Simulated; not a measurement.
In the unnamed program at the PBEsol level (PAW), Sn in the diamond structure (Fd-3m) relaxes to a = 6.541 Å. Sn has 4 nearest neighbours from 2.83 Å (tetrahedral).

Electronic character: metallic (no gap).

Measured, for comparison: gap (eV) 0.00 [temperature not stated; as given in arXiv:1807.05623] against 0.00 (no spin–orbit coupling); a (Å) 6.477 [static lattice; 0 K; as given in Daniel Mejia-Rodriguez, S. B. Trickey, Physical review. B. (2018), arXiv:1807.09216] against 6.541. The calculation is for a static lattice.

This is a known low-temperature phase of the composition, computed here at zero pressure and temperature. Symmetry was held in the PBEsol relaxation; whether a distortion lowers the energy is not shown. Spin–orbit coupling is left out wherever it is not named.

Potentials: the later of the program's two PAW sets.
